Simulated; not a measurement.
# CHAlP (doublet): trial inputs and their diagnosis at a displaced geometry (v1)

4 inputs are run for CHAlP (doublet) as typed; the log has to tell whether the result can be used and what must change.

Computed with an electronic-structure code, Gaussian basis. Level: the settings change from run to run.

18 further runs of the same task are left out: 6 that didn't finish, 12 set aside as unsound or not needed. Runs told in other sessions of the task aren't counted.

## (1) The system

The geometry is a PBE0/def2-TZVP stationary point (not a proven minimum) with its atoms shifted at random (size 0.040 Å).

4 atoms, charge 0, spin multiplicity 2.

Atoms are counted from 1 here; the program's logs count them from 0.

Bond lengths: Al1–C3 1.761 Å, Al1–H4 1.584 Å, P2–C3 1.619 Å. Angles: C3–Al1–H4 179.2°, Al1–C3–P2 175.2°.

## (2) Input 1

Contents of in.yaml:

```yaml
crystal:
  periodic: [false, false, false]
  atoms:
    - {symbol: Al, position_ang: [0.002337, -0.001845, -0.888276]}
    - {symbol: P, position_ang: [0.001504, -0.017987, 2.488389]}
    - {symbol: C, position_ang: [0.049468, 0.041323, 0.871125]}
    - {symbol: H, position_ang: [-0.053309, -0.021491, -2.471238]}
basis:
  gaussian: {orbitals: STO-3G}
magnetization: {spin_polarized: false, initial_magnetization: 1}
hamiltonian: {xc: {name: PBE}}
correlation: {method: bccd, electrons: all, diis_vectors: 1}
accuracy: high
```

Launch:

```
dft run in.yaml --threads 1 --pin off --events-out ev --progress --plain --max-ram 2393MiB
```

Log:

```text
Functional definition: PBE
  name "PBE"
  cite "Perdew, Burke & Ernzerhof, Phys. Rev. Lett. 77, 3865 (1996) doi:10.1103/PhysRevLett.77.3865"
  parent pbe
  parameter kappa = 0.804
  parameter beta = 0.06672455060314922
  exchange = pbe_x(kappa = kappa, mu = beta*pi^2/3)
  correlation = pbe_c(beta = beta)
420 factors; integrals over basis functions are off by at most 1.3e-8 eV
mean field evaluation 1: about -16719.7360 eV, gradient 4.2e1 eV
mean field evaluation 2: about -16719.6937 eV, gradient 4.2e1 eV
mean field evaluation 4: about -16718.0357 eV, gradient 4.2e1 eV
mean field evaluation 8: about -16726.4842 eV, gradient 9.2e-1 eV
mean field evaluation 16: about -16726.4961 eV, gradient 1.5e-1 eV
mean field evaluation 32: about -16726.4972 eV, gradient 7.2e-6 eV
mean field evaluation 64: about -16726.4953 eV, gradient 1.1e-2 eV
mean field evaluation 96: about -16726.4974 eV, gradient 7.3e-4 eV
mean field -16726.49719993 eV, -614.6874344705 hartree, gradient 4.7e-9 eV, S^2 0.750000; 4 other end points of the search recorded, 0 dependent functions left out
mean field evaluation 128: about -16696.9646 eV, gradient 1.4e1 eV
unrestricted determinant -16700.51535204 eV, -613.7326191716 hartree, S^2 1.6850
reference -16698.91113354 eV, -613.6736652292 hartree; 18, 17 occupied and 6, 7 virtual orbitals, 420 factors
second order -5.56017244 eV of doubles, -0.44013231 eV of singles
cycle   1  -5.51887609 eV  change    4.7e-1 eV  update   1.4e-1
cycle   2  -5.86641916 eV  change   -3.5e-1 eV  update   5.9e-2
cycle   3  -5.94827939 eV  change   -8.2e-2 eV  update   3.4e-2
cycle   4  -6.04564093 eV  change   -9.7e-2 eV  update   2.4e-2
cycle   5  -6.06985289 eV  change   -2.4e-2 eV  update   1.5e-2
cycle   6  -6.07828184 eV  change   -8.4e-3 eV  update   9.6e-3
cycle   7  -6.07961881 eV  change   -1.3e-3 eV  update   7.1e-3
cycle   8  -6.08382287 eV  change   -4.2e-3 eV  update   5.3e-3
cycle   9  -6.08669500 eV  change   -2.9e-3 eV  update   4.1e-3
cycle  10  -6.08836519 eV  change   -1.7e-3 eV  update   3.0e-3
cycle  11  -6.08919300 eV  change   -8.3e-4 eV  update   2.3e-3
cycle  12  -6.09020287 eV  change   -1.0e-3 eV  update   1.7e-3
cycle  13  -6.09113104 eV  change   -9.3e-4 eV  update   1.3e-3
cycle  14  -6.09153519 eV  change   -4.0e-4 eV  update   9.9e-4
cycle  15  -6.09177750 eV  change   -2.4e-4 eV  update   7.7e-4
cycle  16  -6.09204716 eV  change   -2.7e-4 eV  update   5.9e-4
cycle  17  -6.09232014 eV  change   -2.7e-4 eV  update   4.7e-4
cycle  18  -6.09244194 eV  change   -1.2e-4 eV  update   3.5e-4
cycle  19  -6.09251016 eV  change   -6.8e-5 eV  update   2.8e-4
cycle  20  -6.09258634 eV  change   -7.6e-5 eV  update   2.2e-4
cycle  21  -6.09266743 eV  change   -8.1e-5 eV  update   1.8e-4
cycle  22  -6.09270655 eV  change   -3.9e-5 eV  update   1.4e-4
cycle  23  -6.09272573 eV  change   -1.9e-5 eV  update   1.1e-4
cycle  24  -6.09274744 eV  change   -2.2e-5 eV  update   9.2e-5
cycle  25  -6.09277082 eV  change   -2.3e-5 eV  update   8.0e-5
cycle  26  -6.09278389 eV  change   -1.3e-5 eV  update   6.7e-5
cycle  27  -6.09278919 eV  change   -5.3e-6 eV  update   6.0e-5
cycle  28  -6.09279516 eV  change   -6.0e-6 eV  update   5.5e-5
cycle  29  -6.09280213 eV  change   -7.0e-6 eV  update   5.2e-5
cycle  30  -6.09280630 eV  change   -4.2e-6 eV  update   4.9e-5
cycle  31  -6.09280713 eV  change   -8.2e-7 eV  update   4.7e-5
cycle  32  -6.09280862 eV  change   -1.5e-6 eV  update   4.6e-5
cycle  33  -6.09280991 eV  change   -1.3e-6 eV  update   4.6e-5
cycle  34  -6.09281149 eV  change   -1.6e-6 eV  update   4.5e-5
cycle  35  -6.09281218 eV  change   -6.9e-7 eV  update   4.5e-5
cycle  36  -6.09281256 eV  change   -3.9e-7 eV  update   4.5e-5
cycle  37  -6.09281292 eV  change   -3.6e-7 eV  update   4.4e-5
cycle  38  -6.09281340 eV  change   -4.8e-7 eV  update   4.4e-5
cycle  39  -6.09281368 eV  change   -2.8e-7 eV  update   4.4e-5
cycle  40  -6.09281380 eV  change   -1.2e-7 eV  update   4.4e-5
cycle  41  -6.09281390 eV  change   -1.0e-7 eV  update   4.4e-5
cycle  42  -6.09281406 eV  change   -1.6e-7 eV  update   4.4e-5
cycle  43  -6.09281420 eV  change   -1.4e-7 eV  update   4.4e-5
cycle  44  -6.09281427 eV  change   -7.1e-8 eV  update   4.4e-5
cycle  45  -6.09281430 eV  change   -3.5e-8 eV  update   4.4e-5
cycle  46  -6.09281437 eV  change   -6.4e-8 eV  update   4.4e-5
cycle  47  -6.09281445 eV  change   -8.2e-8 eV  update   4.4e-5
cycle  48  -6.09281453 eV  change   -8.2e-8 eV  update   4.4e-5
cycle  49  -6.09281455 eV  change   -2.1e-8 eV  update   4.4e-5
cycle  50  -6.09281460 eV  change   -4.7e-8 eV  update   4.4e-5
cycle  51  -6.09281466 eV  change   -5.6e-8 eV  update   4.4e-5
cycle  52  -6.09281475 eV  change   -9.8e-8 eV  update   4.4e-5
cycle  53  -6.09281479 eV  change   -3.2e-8 eV  update   4.4e-5
cycle  54  -6.09281483 eV  change   -4.4e-8 eV  update   4.4e-5
cycle  55  -6.09281487 eV  change   -4.0e-8 eV  update   4.4e-5
cycle  56  -6.09281496 eV  change   -8.9e-8 eV  update   4.4e-5
cycle  57  -6.09281502 eV  change   -6.1e-8 eV  update   4.4e-5
cycle  58  -6.09281506 eV  change   -4.6e-8 eV  update   4.4e-5
cycle  59  -6.09281510 eV  change   -3.1e-8 eV  update   4.4e-5
cycle  60  -6.09281516 eV  change   -6.6e-8 eV  update   4.4e-5
cycle  61  -6.09281524 eV  change   -7.8e-8 eV  update   4.3e-5
cycle  62  -6.09281530 eV  change   -6.5e-8 eV  update   4.3e-5
cycle  63  -6.09281533 eV  change   -2.4e-8 eV  update   4.3e-5
cycle  64  -6.09281538 eV  change   -5.0e-8 eV  update   4.3e-5
cycle  65  -6.09281545 eV  change   -6.6e-8 eV  update   4.3e-5
cycle  66  -6.09281554 eV  change   -9.3e-8 eV  update   4.3e-5
cycle  67  -6.09281556 eV  change   -2.5e-8 eV  update   4.3e-5
cycle  68  -6.09281561 eV  change   -4.5e-8 eV  update   4.3e-5
cycle  69  -6.09281565 eV  change   -4.7e-8 eV  update   4.3e-5
cycle  70  -6.09281575 eV  change   -9.7e-8 eV  update   4.3e-5
cycle  71  -6.09281580 eV  change   -4.7e-8 eV  update   4.3e-5
cycle  72  -6.09281584 eV  change   -4.3e-8 eV  update   4.3e-5
cycle  73  -6.09281588 eV  change   -3.5e-8 eV  update   4.3e-5
cycle  74  -6.09281595 eV  change   -7.6e-8 eV  update   4.3e-5
cycle  75  -6.09281602 eV  change   -7.2e-8 eV  update   4.3e-5
cycle  76  -6.09281608 eV  change   -5.3e-8 eV  update   4.3e-5
cycle  77  -6.09281610 eV  change   -2.7e-8 eV  update   4.3e-5
cycle  78  -6.09281616 eV  change   -5.5e-8 eV  update   4.3e-5
cycle  79  -6.09281623 eV  change   -7.3e-8 eV  update   4.3e-5
cycle  80  -6.09281631 eV  change   -7.9e-8 eV  update   4.3e-5
cycle  81  -6.09281633 eV  change   -2.2e-8 eV  update   4.3e-5
cycle  82  -6.09281638 eV  change   -4.6e-8 eV  update   4.3e-5
cycle  83  -6.09281643 eV  change   -5.4e-8 eV  update   4.3e-5
cycle  84  -6.09281653 eV  change   -9.7e-8 eV  update   4.3e-5
cycle  85  -6.09281656 eV  change   -3.3e-8 eV  update   4.3e-5
cycle  86  -6.09281661 eV  change   -4.3e-8 eV  update   4.3e-5
cycle  87  -6.09281664 eV  change   -3.8e-8 eV  update   4.3e-5
cycle  88  -6.09281673 eV  change   -8.6e-8 eV  update   4.3e-5
cycle  89  -6.09281679 eV  change   -6.1e-8 eV  update   4.3e-5
cycle  90  -6.09281684 eV  change   -4.5e-8 eV  update   4.3e-5
cycle  91  -6.09281687 eV  change   -3.0e-8 eV  update   4.3e-5
cycle  92  -6.09281693 eV  change   -6.2e-8 eV  update   4.3e-5
cycle  93  -6.09281700 eV  change   -7.5e-8 eV  update   4.3e-5
cycle  94  -6.09281707 eV  change   -6.5e-8 eV  update   4.2e-5
cycle  95  -6.09281709 eV  change   -2.3e-8 eV  update   4.2e-5
cycle  96  -6.09281714 eV  change   -4.8e-8 eV  update   4.2e-5
cycle  97  -6.09281720 eV  change   -6.3e-8 eV  update   4.2e-5
cycle  98  -6.09281729 eV  change   -9.0e-8 eV  update   4.2e-5
cycle  99  -6.09281732 eV  change   -2.4e-8 eV  update   4.2e-5
cycle 100  -6.09281736 eV  change   -4.3e-8 eV  update   4.2e-5
cycle 101  -6.09281740 eV  change   -4.4e-8 eV  update   4.2e-5
cycle 102  -6.09281749 eV  change   -9.2e-8 eV  update   4.2e-5
cycle 103  -6.09281754 eV  change   -4.6e-8 eV  update   4.2e-5
cycle 104  -6.09281758 eV  change   -4.2e-8 eV  update   4.2e-5
cycle 105  -6.09281761 eV  change   -3.3e-8 eV  update   4.2e-5
cycle 106  -6.09281769 eV  change   -7.2e-8 eV  update   4.2e-5
cycle 107  -6.09281776 eV  change   -7.0e-8 eV  update   4.2e-5
cycle 108  -6.09281781 eV  change   -5.2e-8 eV  update   4.2e-5
cycle 109  -6.09281783 eV  change   -2.5e-8 eV  update   4.2e-5
cycle 110  -6.09281789 eV  change   -5.2e-8 eV  update   4.2e-5
cycle 111  -6.09281795 eV  change   -6.9e-8 eV  update   4.2e-5
cycle 112  -6.09281803 eV  change   -7.8e-8 eV  update   4.2e-5
cycle 113  -6.09281805 eV  change   -2.1e-8 eV  update   4.2e-5
cycle 114  -6.09281810 eV  change   -4.4e-8 eV  update   4.2e-5
cycle 115  -6.09281815 eV  change   -5.1e-8 eV  update   4.2e-5
cycle 116  -6.09281824 eV  change   -9.3e-8 eV  update   4.2e-5
cycle 117  -6.09281827 eV  change   -3.3e-8 eV  update   4.2e-5
cycle 118  -6.09281832 eV  change   -4.1e-8 eV  update   4.2e-5
cycle 119  -6.09281835 eV  change   -3.6e-8 eV  update   4.2e-5
cycle 120  -6.09281843 eV  change   -8.1e-8 eV  update   4.2e-5
cycle 121  -6.09281849 eV  change   -5.9e-8 eV  update   4.2e-5
cycle 122  -6.09281854 eV  change   -4.4e-8 eV  update   4.2e-5
cycle 123  -6.09281856 eV  change   -2.8e-8 eV  update   4.2e-5
cycle 124  -6.09281862 eV  change   -5.9e-8 eV  update   4.2e-5
cycle 125  -6.09281869 eV  change   -7.1e-8 eV  update   4.2e-5
cycle 126  -6.09281876 eV  change   -6.4e-8 eV  update   4.2e-5
cycle 127  -6.09281878 eV  change   -2.1e-8 eV  update   4.2e-5
cycle 128  -6.09281882 eV  change   -4.6e-8 eV  update   4.2e-5
cycle 129  -6.09281888 eV  change   -5.9e-8 eV  update   4.1e-5
cycle 130  -6.09281897 eV  change   -8.7e-8 eV  update   4.1e-5
cycle 131  -6.09281899 eV  change   -2.4e-8 eV  update   4.1e-5
cycle 132  -6.09281903 eV  change   -4.1e-8 eV  update   4.1e-5
cycle 133  -6.09281908 eV  change   -4.1e-8 eV  update   4.1e-5
cycle 134  -6.09281916 eV  change   -8.8e-8 eV  update   4.1e-5
cycle 135  -6.09281921 eV  change   -4.6e-8 eV  update   4.1e-5
cycle 136  -6.09281925 eV  change   -4.0e-8 eV  update   4.1e-5
cycle 137  -6.09281928 eV  change   -3.1e-8 eV  update   4.1e-5
cycle 138  -6.09281935 eV  change   -6.7e-8 eV  update   4.1e-5
cycle 139  -6.09281941 eV  change   -6.7e-8 eV  update   4.1e-5
cycle 140  -6.09281947 eV  change   -5.1e-8 eV  update   4.1e-5
cycle 141  -6.09281949 eV  change   -2.4e-8 eV  update   4.1e-5
cycle 142  -6.09281954 eV  change   -4.9e-8 eV  update   4.1e-5
cycle 143  -6.09281960 eV  change   -6.5e-8 eV  update   4.1e-5
cycle 144  -6.09281968 eV  change   -7.6e-8 eV  update   4.1e-5
cycle 145  -6.09281970 eV  change   -2.0e-8 eV  update   4.1e-5
cycle 146  -6.09281974 eV  change   -4.2e-8 eV  update   4.1e-5
cycle 147  -6.09281979 eV  change   -4.8e-8 eV  update   4.1e-5
cycle 148  -6.09281988 eV  change   -8.9e-8 eV  update   4.1e-5
cycle 149  -6.09281991 eV  change   -3.3e-8 eV  update   4.1e-5
cycle 150  -6.09281995 eV  change   -3.9e-8 eV  update   4.1e-5
cycle 151  -6.09281999 eV  change   -3.4e-8 eV  update   4.1e-5
cycle 152  -6.09282006 eV  change   -7.6e-8 eV  update   4.1e-5
cycle 153  -6.09282012 eV  change   -5.8e-8 eV  update   4.1e-5
cycle 154  -6.09282016 eV  change   -4.3e-8 eV  update   4.1e-5
cycle 155  -6.09282019 eV  change   -2.6e-8 eV  update   4.1e-5
cycle 156  -6.09282024 eV  change   -5.5e-8 eV  update   4.1e-5
cycle 157  -6.09282031 eV  change   -6.8e-8 eV  update   4.1e-5
cycle 158  -6.09282037 eV  change   -6.3e-8 eV  update   4.1e-5
cycle 159  -6.09282039 eV  change   -2.0e-8 eV  update   4.1e-5
cycle 160  -6.09282044 eV  change   -4.4e-8 eV  update   4.1e-5
cycle 161  -6.09282049 eV  change   -5.5e-8 eV  update   4.1e-5
cycle 162  -6.09282058 eV  change   -8.4e-8 eV  update   4.1e-5
cycle 163  -6.09282060 eV  change   -2.4e-8 eV  update   4.1e-5
cycle 164  -6.09282064 eV  change   -4.0e-8 eV  update   4.0e-5
cycle 165  -6.09282068 eV  change   -3.9e-8 eV  update   4.0e-5
cycle 166  -6.09282076 eV  change   -8.3e-8 eV  update   4.0e-5
cycle 167  -6.09282081 eV  change   -4.5e-8 eV  update   4.0e-5
cycle 168  -6.09282085 eV  change   -3.9e-8 eV  update   4.0e-5
cycle 169  -6.09282088 eV  change   -2.9e-8 eV  update   4.0e-5
cycle 170  -6.09282094 eV  change   -6.3e-8 eV  update   4.0e-5
cycle 171  -6.09282100 eV  change   -6.4e-8 eV  update   4.0e-5
cycle 172  -6.09282105 eV  change   -5.1e-8 eV  update   4.0e-5
cycle 173  -6.09282108 eV  change   -2.2e-8 eV  update   4.0e-5
cycle 174  -6.09282112 eV  change   -4.7e-8 eV  update   4.0e-5
cycle 175  -6.09282118 eV  change   -6.1e-8 eV  update   4.0e-5
cycle 176  -6.09282126 eV  change   -7.4e-8 eV  update   4.0e-5
cycle 177  -6.09282128 eV  change   -1.9e-8 eV  update   4.0e-5
cycle 178  -6.09282132 eV  change   -4.0e-8 eV  update   4.0e-5
cycle 179  -6.09282136 eV  change   -4.5e-8 eV  update   4.0e-5
cycle 180  -6.09282145 eV  change   -8.5e-8 eV  update   4.0e-5
cycle 181  -6.09282148 eV  change   -3.2e-8 eV  update   4.0e-5
cycle 182  -6.09282152 eV  change   -3.8e-8 eV  update   4.0e-5
cycle 183  -6.09282155 eV  change   -3.2e-8 eV  update   4.0e-5
cycle 184  -6.09282162 eV  change   -7.2e-8 eV  update   4.0e-5
cycle 185  -6.09282168 eV  change   -5.6e-8 eV  update   4.0e-5
cycle 186  -6.09282172 eV  change   -4.2e-8 eV  update   4.0e-5
cycle 187  -6.09282174 eV  change   -2.5e-8 eV  update   4.0e-5
cycle 188  -6.09282180 eV  change   -5.2e-8 eV  update   4.0e-5
cycle 189  -6.09282186 eV  change   -6.4e-8 eV  update   4.0e-5
cycle 190  -6.09282192 eV  change   -6.1e-8 eV  update   4.0e-5
cycle 191  -6.09282194 eV  change   -1.9e-8 eV  update   4.0e-5
cycle 192  -6.09282198 eV  change   -4.2e-8 eV  update   4.0e-5
cycle 193  -6.09282203 eV  change   -5.1e-8 eV  update   4.0e-5
cycle 194  -6.09282212 eV  change   -8.1e-8 eV  update   4.0e-5
cycle 195  -6.09282214 eV  change   -2.3e-8 eV  update   4.0e-5
cycle 196  -6.09282218 eV  change   -3.8e-8 eV  update   4.0e-5
cycle 197  -6.09282221 eV  change   -3.6e-8 eV  update   4.0e-5
cycle 198  -6.09282229 eV  change   -7.9e-8 eV  update   4.0e-5
cycle 199  -6.09282234 eV  change   -4.4e-8 eV  update   4.0e-5
cycle 200  -6.09282237 eV  change   -3.8e-8 eV  update   4.0e-5
cycle 201  -6.09282240 eV  change   -2.7e-8 eV  update   3.9e-5
cycle 202  -6.09282246 eV  change   -6.0e-8 eV  update   3.9e-5
cycle 203  -6.09282252 eV  change   -6.2e-8 eV  update   3.9e-5
cycle 204  -6.09282257 eV  change   -5.0e-8 eV  update   3.9e-5
cycle 205  -6.09282259 eV  change   -2.1e-8 eV  update   3.9e-5
cycle 206  -6.09282264 eV  change   -4.5e-8 eV  update   3.9e-5
cycle 207  -6.09282270 eV  change   -5.8e-8 eV  update   3.9e-5
cycle 208  -6.09282277 eV  change   -7.2e-8 eV  update   3.9e-5
cycle 209  -6.09282279 eV  change   -1.9e-8 eV  update   3.9e-5
cycle 210  -6.09282283 eV  change   -3.9e-8 eV  update   3.9e-5
cycle 211  -6.09282287 eV  change   -4.2e-8 eV  update   3.9e-5
cycle 212  -6.09282295 eV  change   -8.1e-8 eV  update   3.9e-5
cycle 213  -6.09282298 eV  change   -3.2e-8 eV  update   3.9e-5
cycle 214  -6.09282302 eV  change   -3.7e-8 eV  update   3.9e-5
cycle 215  -6.09282305 eV  change   -3.0e-8 eV  update   3.9e-5
cycle 216  -6.09282312 eV  change   -6.8e-8 eV  update   3.9e-5
cycle 217  -6.09282317 eV  change   -5.4e-8 eV  update   3.9e-5
cycle 218  -6.09282321 eV  change   -4.1e-8 eV  update   3.9e-5
cycle 219  -6.09282323 eV  change   -2.3e-8 eV  update   3.9e-5
cycle 220  -6.09282328 eV  change   -4.9e-8 eV  update   3.9e-5
cycle 221  -6.09282334 eV  change   -6.1e-8 eV  update   3.9e-5
cycle 222  -6.09282340 eV  change   -6.0e-8 eV  update   3.9e-5
cycle 223  -6.09282342 eV  change   -1.8e-8 eV  update   3.9e-5
cycle 224  -6.09282346 eV  change   -4.0e-8 eV  update   3.9e-5
cycle 225  -6.09282351 eV  change   -4.8e-8 eV  update   3.9e-5
cycle 226  -6.09282359 eV  change   -7.8e-8 eV  update   3.9e-5
cycle 227  -6.09282361 eV  change   -2.3e-8 eV  update   3.9e-5
cycle 228  -6.09282365 eV  change   -3.7e-8 eV  update   3.9e-5
cycle 229  -6.09282368 eV  change   -3.4e-8 eV  update   3.9e-5
cycle 230  -6.09282376 eV  change   -7.5e-8 eV  update   3.9e-5
cycle 231  -6.09282380 eV  change   -4.3e-8 eV  update   3.9e-5
cycle 232  -6.09282384 eV  change   -3.7e-8 eV  update   3.9e-5
cycle 233  -6.09282386 eV  change   -2.6e-8 eV  update   3.9e-5
cycle 234  -6.09282392 eV  change   -5.6e-8 eV  update   3.9e-5
cycle 235  -6.09282398 eV  change   -5.9e-8 eV  update   3.9e-5
cycle 236  -6.09282403 eV  change   -4.9e-8 eV  update   3.9e-5
cycle 237  -6.09282405 eV  change   -2.0e-8 eV  update   3.9e-5
cycle 238  -6.09282409 eV  change   -4.2e-8 eV  update   3.8e-5
cycle 239  -6.09282414 eV  change   -5.4e-8 eV  update   3.8e-5
cycle 240  -6.09282421 eV  change   -7.0e-8 eV  update   3.8e-5
cycle 241  -6.09282423 eV  change   -1.8e-8 eV  update   3.8e-5
cycle 242  -6.09282427 eV  change   -3.7e-8 eV  update   3.8e-5
cycle 243  -6.09282431 eV  change   -3.9e-8 eV  update   3.8e-5
cycle 244  -6.09282439 eV  change   -7.7e-8 eV  update   3.8e-5
cycle 245  -6.09282442 eV  change   -3.2e-8 eV  update   3.8e-5
cycle 246  -6.09282445 eV  change   -3.5e-8 eV  update   3.8e-5
cycle 247  -6.09282448 eV  change   -2.8e-8 eV  update   3.8e-5
cycle 248  -6.09282455 eV  change   -6.4e-8 eV  update   3.8e-5
cycle 249  -6.09282460 eV  change   -5.2e-8 eV  update   3.8e-5
cycle 250  -6.09282464 eV  change   -4.1e-8 eV  update   3.8e-5
cycle 251  -6.09282466 eV  change   -2.2e-8 eV  update   3.8e-5
cycle 252  -6.09282471 eV  change   -4.7e-8 eV  update   3.8e-5
cycle 253  -6.09282476 eV  change   -5.7e-8 eV  update   3.8e-5
cycle 254  -6.09282482 eV  change   -5.9e-8 eV  update   3.8e-5
cycle 255  -6.09282484 eV  change   -1.7e-8 eV  update   3.8e-5
cycle 256  -6.09282488 eV  change   -3.8e-8 eV  update   3.8e-5
cycle 257  -6.09282492 eV  change   -4.5e-8 eV  update   3.8e-5
cycle 258  -6.09282500 eV  change   -7.5e-8 eV  update   3.8e-5
cycle 259  -6.09282502 eV  change   -2.3e-8 eV  update   3.8e-5
cycle 260  -6.09282506 eV  change   -3.5e-8 eV  update   3.8e-5
cycle 261  -6.09282509 eV  change   -3.2e-8 eV  update   3.8e-5
cycle 262  -6.09282516 eV  change   -7.0e-8 eV  update   3.8e-5
cycle 263  -6.09282520 eV  change   -4.2e-8 eV  update   3.8e-5
cycle 264  -6.09282524 eV  change   -3.6e-8 eV  update   3.8e-5
cycle 265  -6.09282526 eV  change   -2.4e-8 eV  update   3.8e-5
cycle 266  -6.09282532 eV  change   -5.3e-8 eV  update   3.8e-5
cycle 267  -6.09282537 eV  change   -5.6e-8 eV  update   3.8e-5
cycle 268  -6.09282542 eV  change   -4.8e-8 eV  update   3.8e-5
cycle 269  -6.09282544 eV  change   -1.9e-8 eV  update   3.8e-5
cycle 270  -6.09282548 eV  change   -4.0e-8 eV  update   3.8e-5
cycle 271  -6.09282553 eV  change   -5.1e-8 eV  update   3.8e-5
cycle 272  -6.09282560 eV  change   -6.8e-8 eV  update   3.8e-5
cycle 273  -6.09282562 eV  change   -1.8e-8 eV  update   3.8e-5
cycle 274  -6.09282565 eV  change   -3.6e-8 eV  update   3.8e-5
cycle 275  -6.09282569 eV  change   -3.7e-8 eV  update   3.8e-5
cycle 276  -6.09282576 eV  change   -7.4e-8 eV  update   3.8e-5
cycle 277  -6.09282579 eV  change   -3.2e-8 eV  update   3.7e-5
cycle 278  -6.09282583 eV  change   -3.4e-8 eV  update   3.7e-5
cycle 279  -6.09282585 eV  change   -2.7e-8 eV  update   3.7e-5
cycle 280  -6.09282591 eV  change   -6.0e-8 eV  update   3.7e-5
cycle 281  -6.09282596 eV  change   -5.1e-8 eV  update   3.7e-5
cycle 282  -6.09282600 eV  change   -4.0e-8 eV  update   3.7e-5
cycle 283  -6.09282602 eV  change   -2.1e-8 eV  update   3.7e-5
cycle 284  -6.09282607 eV  change   -4.4e-8 eV  update   3.7e-5
cycle 285  -6.09282612 eV  change   -5.4e-8 eV  update   3.7e-5
cycle 286  -6.09282618 eV  change   -5.8e-8 eV  update   3.7e-5
cycle 287  -6.09282620 eV  change   -1.7e-8 eV  update   3.7e-5
cycle 288  -6.09282623 eV  change   -3.6e-8 eV  update   3.7e-5
cycle 289  -6.09282628 eV  change   -4.2e-8 eV  update   3.7e-5
cycle 290  -6.09282635 eV  change   -7.2e-8 eV  update   3.7e-5
cycle 291  -6.09282637 eV  change   -2.3e-8 eV  update   3.7e-5
cycle 292  -6.09282640 eV  change   -3.4e-8 eV  update   3.7e-5
cycle 293  -6.09282643 eV  change   -3.0e-8 eV  update   3.7e-5
cycle 294  -6.09282650 eV  change   -6.6e-8 eV  update   3.7e-5
cycle 295  -6.09282654 eV  change   -4.1e-8 eV  update   3.7e-5
cycle 296  -6.09282658 eV  change   -3.5e-8 eV  update   3.7e-5
cycle 297  -6.09282660 eV  change   -2.3e-8 eV  update   3.7e-5
cycle 298  -6.09282665 eV  change   -5.0e-8 eV  update   3.7e-5
cycle 299  -6.09282670 eV  change   -5.4e-8 eV  update   3.7e-5
Error: not converged in 300 cycles: update norm 3.688e-5, energy change -4.733e-8 eV
```

Run time: 34 s. Hardware: 1 thread of Arm Neoverse V2, shared host.

**Diagnosis.** The run did not converge. It says: «not converged in 300 cycles: update norm 3.688e-5, energy change -4.733e-8 eV». 

## (3) Input 2

Contents of in.yaml:

```yaml
crystal:
  periodic: [false, false, false]
  atoms:
    - {symbol: Al, position_ang: [0.002337, -0.001845, -0.888276]}
    - {symbol: P, position_ang: [0.001504, -0.017987, 2.488389]}
    - {symbol: C, position_ang: [0.049468, 0.041323, 0.871125]}
    - {symbol: H, position_ang: [-0.053309, -0.021491, -2.471238]}
basis:
  gaussian: {orbitals: 6-31G}
correlation: {active_space: {window: {electrons: 3, orbitals: 3}}}
magnetization: {spin_polarized: true, initial_magnetization: 1}
```

Launched as before.

Log:

```text
Error: invalid value for `correlation.active_space`: it starts from restricted Hartree–Fock orbitals; set hamiltonian.xc: hf without magnetization.spin_polarized
```

It took 0.03 s on 1 thread of Arm Neoverse V2, shared host.

Diagnosis: The run was refused. An active space is asked on unrestricted orbitals. Cure: drop spin_polarized: true.

[end of part 1 of 2]
